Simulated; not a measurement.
**OF+ (singlet): one geometry, many settings at distance O1–F2 = 0.966 Å**

Aim: run OF+ (singlet) at one geometry under a spread of methods and options, and see what each costs and gives.

Method: the settings change from run to run; program: unnamed code, Gaussian basis.

34 further runs of the same task are left out: 6 for a known fault of the program, 25 that didn't finish, 3 set aside as unsound or not needed. Runs told in other sessions of the task aren't counted.

## (1) The system

The geometry derives from a PBE0/def2-TZVP stationary point (not a proven minimum). One bond is set to the value named and the two fragments are kept rigid.

2 atoms, charge 1, spin multiplicity 1.

Atoms are counted from 1 here; the program's logs count them from 0.

Bond lengths: O1–F2 0.966 Å.

As a file:

```xyz
2
FO
O     0.0000    0.0000    0.0000
F     0.0000    0.0000    0.9660
```

## (2) BCCD on RHF/def2-TZVP

in.yaml reads:

```yaml
crystal:
  periodic: [false, false, false]
  atoms:
    - {symbol: O, position_ang: [0.000000, 0.000000, 0.000000]}
    - {symbol: F, position_ang: [0.000000, 0.000000, 0.966000]}
basis:
  gaussian: {orbitals: def2-TZVP}
total_charge: 1
magnetization: {spin_polarized: false}
correlation: {method: bccd, electrons: outside_noble_gas}
accuracy: high
output: {forces: true}
```

The run is started by

```bash
$ dft run in.yaml --threads 1 --pin off --events-out ev --progress --plain --max-ram 2393MiB
```

What it wrote:

```text
Functional definition: HF
  name "HF"
  cite "Fock, Z. Phys. 61, 126 (1930) doi:10.1007/BF01340294"
  parent pbe
  exchange = exact_x
  correlation = 0
905 factors; integrals over basis functions are off by at most 3.9e-9 eV
mean field evaluation 1: about -4721.5884 eV, gradient 2.2e1 eV
mean field evaluation 2: about -4721.5914 eV, gradient 2.2e1 eV
mean field evaluation 4: about -4722.1505 eV, gradient 2.8e0 eV
mean field evaluation 8: about -4722.1603 eV, gradient 1.0e-4 eV
mean field evaluation 16: about -4722.1480 eV, gradient 2.8e0 eV
mean field evaluation 32: about -4722.1602 eV, gradient 1.5e-1 eV
mean field -4722.16025764 eV, -173.5361886730 hartree, gradient 1.5e-8 eV, S^2 0.000000; 2 other end points of the search recorded, 0 dependent functions left out; unrestricted orbitals would lower it
mean field evaluation 64: about -4724.0474 eV, gradient 2.4e-4 eV
unrestricted determinant -4724.04743618 eV, -173.6055412052 hartree, S^2 1.0122
2 core orbitals not correlated: weight in the atoms' cores, before any rotation towards them, 1.000 or more for the frozen orbitals, at most 0.000 for the correlated occupied ones
reference -4722.16025764 eV, -173.5361886730 hartree; 6, 6 occupied and 54, 54 virtual orbitals, 905 factors
second order -11.50042479 eV of doubles, -0.00000000 eV of singles
cycle   1  -11.52069998 eV  change   -2.0e-2 eV  update   6.4e-2
cycle   2  -11.77060355 eV  change   -2.5e-1 eV  update   2.4e-2
cycle   3  -11.84637566 eV  change   -7.6e-2 eV  update   1.6e-2
cycle   4  -11.83679419 eV  change    9.6e-3 eV  update   9.1e-3
cycle   5  -11.84144576 eV  change   -4.7e-3 eV  update   6.8e-3
cycle   6  -11.85667545 eV  change   -1.5e-2 eV  update   3.7e-3
cycle   7  -11.85882908 eV  change   -2.2e-3 eV  update   1.2e-3
cycle   8  -11.85900588 eV  change   -1.8e-4 eV  update   3.3e-4
cycle   9  -11.85932938 eV  change   -3.2e-4 eV  update   6.8e-5
cycle  10  -11.85931613 eV  change    1.3e-5 eV  update   2.0e-5
cycle  11  -11.85933863 eV  change   -2.2e-5 eV  update   6.7e-6
cycle  12  -11.85932755 eV  change    1.1e-5 eV  update   2.1e-6
cycle  13  -11.85932874 eV  change   -1.2e-6 eV  update   5.8e-7
cycle  14  -11.85932837 eV  change    3.7e-7 eV  update   2.1e-7
cycle  15  -11.85932810 eV  change    2.6e-7 eV  update   6.8e-8
cycle  16  -11.85932816 eV  change   -5.7e-8 eV  update   2.7e-8
cycle  17  -11.85932890 eV  change   -7.4e-7 eV  update   9.3e-8
cycle  18  -11.85932889 eV  change    1.2e-8 eV  update   4.0e-8
cycle  19  -11.85932901 eV  change   -1.2e-7 eV  update   1.9e-8
cycle  20  -11.85932903 eV  change   -2.0e-8 eV  update   6.9e-9
cycle  21  -11.85932904 eV  change   -1.0e-8 eV  update   2.2e-9
cycle  22  -11.85932904 eV  change    1.1e-9 eV  update  4.3e-10
the calculation of the forces begins
Total energy: -4734.01958668 eV, -173.9720109766 hartree
Atom 0 at     0.000000     0.000000     0.000000 Å, force     0.000000     0.000000   -45.462261 eV/Å
Atom 1 at     0.000000     0.000000     0.966000 Å, force    -0.000000    -0.000000    45.462261 eV/Å
Dipole moment:     0.000000     0.000000     0.068816 e Å
```

Run time: 9 s. Hardware: 1 thread of Arm Neoverse V1, shared host; peak memory 0.32 GiB.

From the report: correlation -11.8593 eV; largest double amplitude 0.13.

## (3) BCCD on RHF/def2-SVPD

in.yaml reads:

```yaml
crystal:
  periodic: [false, false, false]
  atoms:
    - {symbol: O, position_ang: [0.000000, 0.000000, 0.000000]}
    - {symbol: F, position_ang: [0.000000, 0.000000, 0.966000]}
basis:
  gaussian: {orbitals: def2-SVPD, point_charges: [{charge: 0.50, position_ang: [2.514, 0.450, 0.405]}]}
total_charge: 1
magnetization: {spin_polarized: false}
correlation: {method: bccd, electrons: all}
accuracy: high
scf: {lower_state_search: off}
```

The command is unchanged.

What it wrote:

```text
Functional definition: HF
  name "HF"
  cite "Fock, Z. Phys. 61, 126 (1930) doi:10.1007/BF01340294"
  parent pbe
  exchange = exact_x
  correlation = 0
these checks for a lower state are left out or cut short: stability, starts, cluster_reference, orbital_swaps, neighbouring_geometries, increment
779 factors; integrals over basis functions are off by at most 2.8e-9 eV
mean field evaluation 1: about -4712.7351 eV, gradient 1.9e1 eV
mean field evaluation 2: about -4712.7416 eV, gradient 1.9e1 eV
mean field evaluation 4: about -4713.2444 eV, gradient 2.5e0 eV
mean field evaluation 8: about -4713.2533 eV, gradient 6.0e-3 eV
mean field evaluation 16: about -4713.2533 eV, gradient 2.6e-8 eV
mean field -4713.25325472 eV, -173.2088623533 hartree, gradient 9.0e-8 eV, S^2 0.000000; 0 other end points of the search recorded, 0 dependent functions left out
reference -4713.25325472 eV, -173.2088623533 hartree; 8, 8 occupied and 38, 38 virtual orbitals, 779 factors
second order -9.04738809 eV of doubles, -0.00000000 eV of singles
cycle   1  -9.14777703 eV  change   -1.0e-1 eV  update   6.6e-2
cycle   2  -9.37309780 eV  change   -2.3e-1 eV  update   2.5e-2
cycle   3  -9.44620133 eV  change   -7.3e-2 eV  update   1.6e-2
cycle   4  -9.44219648 eV  change    4.0e-3 eV  update   9.5e-3
cycle   5  -9.45014809 eV  change   -8.0e-3 eV  update   7.3e-3
cycle   6  -9.46798357 eV  change   -1.8e-2 eV  update   4.2e-3
cycle   7  -9.46985290 eV  change   -1.9e-3 eV  update   1.2e-3
cycle   8  -9.47050434 eV  change   -6.5e-4 eV  update   3.2e-4
cycle   9  -9.47070388 eV  change   -2.0e-4 eV  update   8.1e-5
cycle  10  -9.47071898 eV  change   -1.5e-5 eV  update   2.7e-5
cycle  11  -9.47074380 eV  change   -2.5e-5 eV  update   1.0e-5
cycle  12  -9.47073241 eV  change    1.1e-5 eV  update   3.4e-6
cycle  13  -9.47073274 eV  change   -3.3e-7 eV  update   1.0e-6
cycle  14  -9.47073249 eV  change    2.5e-7 eV  update   3.7e-7
cycle  15  -9.47073204 eV  change    4.6e-7 eV  update   1.7e-7
cycle  16  -9.47073194 eV  change    9.4e-8 eV  update   8.0e-8
cycle  17  -9.47073188 eV  change    6.8e-8 eV  update   3.3e-8
cycle  18  -9.47073189 eV  change   -1.4e-8 eV  update   1.6e-8
cycle  19  -9.47073173 eV  change    1.6e-7 eV  update   1.3e-7
cycle  20  -9.47073154 eV  change    1.9e-7 eV  update   9.3e-8
cycle  21  -9.47073139 eV  change    1.5e-7 eV  update   5.3e-8
cycle  22  -9.47073134 eV  change    4.7e-8 eV  update   1.5e-8
cycle  23  -9.47073134 eV  change    8.8e-9 eV  update   4.6e-9
cycle  24  -9.47073133 eV  change    2.4e-9 eV  update   1.6e-9
cycle  25  -9.47073133 eV  change   5.5e-10 eV  update  6.4e-10
Total energy: -4722.72398606 eV, -173.5569053103 hartree
Checks for a lower state left out: stability, starts, cluster_reference, orbital_swaps, neighbouring_geometries, increment
```

Wall time 1.8 s (1 thread of Arm Neoverse V1, shared host).

From the report: correlation -9.4707 eV; largest double amplitude 0.14.

## (4) CCSDT(Q)/B on RHF/6-31G

in.yaml reads:

```yaml
crystal:
  periodic: [false, false, false]
  atoms:
    - {symbol: O, position_ang: [0.000000, 0.000000, 0.000000]}
    - {symbol: F, position_ang: [0.000000, 0.000000, 0.966000]}
basis:
  gaussian: {orbitals: 6-31G}
total_charge: 1
magnetization: {spin_polarized: false}
hamiltonian: {pseudopotentials: {relativity: none}}
correlation: {method: ccsdt_q_b, electrons: valence}
accuracy: high
scf: {lower_state_search: off}
output: {forces: true}
```

Launched as before.

What it wrote:

```text
Functional definition: HF
  name "HF"
  cite "Fock, Z. Phys. 61, 126 (1930) doi:10.1007/BF01340294"
  parent pbe
  exchange = exact_x
  correlation = 0
these checks for a lower state are left out or cut short: starts, cluster_reference, orbital_swaps, neighbouring_geometries, increment
288 factors; integrals over basis functions are off by at most 7.2e-9 eV
mean field evaluation 1: about -4715.6137 eV, gradient 1.6e1 eV
mean field evaluation 2: about -4715.6640 eV, gradient 1.6e1 eV
mean field evaluation 4: about -4716.1137 eV, gradient 2.7e0 eV
mean field evaluation 8: about -4716.1222 eV, gradient 4.9e-4 eV
mean field evaluation 16: about -4716.1222 eV, gradient 2.9e-8 eV
mean field -4716.12222847 eV, -173.3142951938 hartree, gradient 2.9e-8 eV, S^2 0.000000; 0 other end points of the search recorded, 0 dependent functions left out; unrestricted orbitals would lower it
2 core orbitals not correlated: weight in the atoms' cores, before any rotation towards them, 1.000 or more for the frozen orbitals, at most 0.000 for the correlated occupied ones
reference -4716.12222847 eV, -173.3142951938 hartree; 6, 6 occupied and 10, 10 virtual orbitals, 288 factors
second order -5.62105118 eV of doubles, -0.00000000 eV of singles
cycle   1  -5.54902222 eV  change    7.2e-2 eV  update   7.2e-2
cycle   2  -5.82902030 eV  change   -2.8e-1 eV  update   3.0e-2
cycle   3  -5.96282333 eV  change   -1.3e-1 eV  update   1.7e-2
cycle   4  -5.95902457 eV  change    3.8e-3 eV  update   1.2e-2
cycle   5  -5.96567139 eV  change   -6.6e-3 eV  update   1.1e-2
cycle   6  -5.99146833 eV  change   -2.6e-2 eV  update   1.1e-2
cycle   7  -6.21702418 eV  change   -2.3e-1 eV  update   1.1e-2
cycle   8  -6.22057673 eV  change   -3.6e-3 eV  update   4.2e-3
cycle   9  -6.27167874 eV  change   -5.1e-2 eV  update   3.3e-3
cycle  10  -6.27469978 eV  change   -3.0e-3 eV  update   1.0e-3
cycle  11  -6.27940827 eV  change   -4.7e-3 eV  update   1.8e-4
cycle  12  -6.27527710 eV  change    4.1e-3 eV  update   1.6e-4
cycle  13  -6.27697919 eV  change   -1.7e-3 eV  update   1.0e-4
cycle  14  -6.27675599 eV  change    2.2e-4 eV  update   9.8e-6
cycle  15  -6.27694752 eV  change   -1.9e-4 eV  update   1.0e-5
cycle  16  -6.27690183 eV  change    4.6e-5 eV  update   2.8e-6
cycle  17  -6.27690924 eV  change   -7.4e-6 eV  update   7.5e-7
cycle  18  -6.27690897 eV  change    2.7e-7 eV  update   2.0e-7
cycle  19  -6.27690884 eV  change    1.3e-7 eV  update   7.2e-8
cycle  20  -6.27690887 eV  change   -3.1e-8 eV  update   1.7e-8
cycle  21  -6.27690886 eV  change    8.6e-9 eV  update   5.8e-9
cycle  22  -6.27690887 eV  change   -9.2e-9 eV  update   2.0e-9
cycle  23  -6.27690887 eV  change   9.3e-10 eV  update  7.2e-10
cycle  24  -6.27690887 eV  change   4.4e-10 eV  update  2.3e-10
perturbative correction -0.07785488 eV, -0.0028611141 hartree
WARN: these amplitudes may be one of several solutions (largest doubles amplitude 0.90, level shift 0.00 eV)
the calculation of the forces begins
Total energy: -4722.47699222 eV, -173.5478284542 hartree
Atom 0 at     0.000000     0.000000     0.000000 Å, force    -0.000000     0.000000   -56.364397 eV/Å
Atom 1 at     0.000000     0.000000     0.966000 Å, force     0.000000    -0.000000    56.364397 eV/Å
Dipole moment:    -0.000000     0.000000     0.049755 e Å
Checks for a lower state left out: starts, cluster_reference, orbital_swaps, neighbouring_geometries, increment
```

It took 5 s on 1 thread of Arm Neoverse V1, shared host.

From the report: correlation -6.3548 eV; T1 0.013; largest double amplitude 0.90. The report flags that the cluster equations may have other roots.

[end of part 1 of 2]
